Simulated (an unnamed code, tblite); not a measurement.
## Ladder of methods for the band gap of chalcopyrite ZnSiP2

Reference value: 2.1 eV (measured, temperature not stated, not corrected to a static lattice, single crystal, optical, sources range from 2.07 to 2.30; as tabulated in Martinez et al. (2015), arXiv:1506.05371).

```csv
level (code),value (eV),cell (Å³/atom)
GFN1-xTB (tblite),1.87,20.96
LDA (unnamed code),?,19.01
BLYP (unnamed code),1.63,20.27
PBE (unnamed code),?,19.34
PBE-D3(BJ) (unnamed code),1.27 (direct),18.66
r²SCAN+rVV10 (unnamed code),1.49 (direct),18.77
HSE06 (unnamed code),2.01 (direct),19.09
```

**Question.** Some entries are withheld; supply them.

**Answer.** 
- LDA (unnamed code), value (eV): 1.13 (direct)
- PBE (unnamed code), value (eV): 1.36 (direct)

Differences against the reference: GFN1-xTB -0.23 eV, LDA -0.97 eV, BLYP -0.47 eV, PBE -0.74 eV, PBE-D3(BJ) -0.83 eV, r²SCAN+rVV10 -0.61 eV, HSE06 -0.09 eV.

Leaving aside GFN1-xTB, which can be fitted to such values or carry a doubt: Closest of these to the reference: HSE06 (-0.09 eV). LDA (-0.97 eV) misses by most. Within 0.5 eV: BLYP, HSE06. The lowest first-principles rung that does so: DFT without exact exchange (BLYP).

Density-functional values are differences of (generalised) Kohn–Sham levels of a static lattice; semilocal ones lie below quasiparticle gaps as a rule. Measured values hold zero-point and thermal shifts unless a correction is named.  GFN1-xTB: the gap is read on the k mesh or supercell of the run alone and can be too large. GFN1-xTB: the method was fitted mainly to molecules. Values are at the level's own equilibrium cell; LDA at the measured cell (atoms relaxed with PBEsol). Cutoffs and k meshes differ between the levels. The unnamed code's density-functional and Hartree–Fock values are scalar-relativistic unless marked +SOC, with PAW data made under PBE.

Differences are worked out from the printed values.
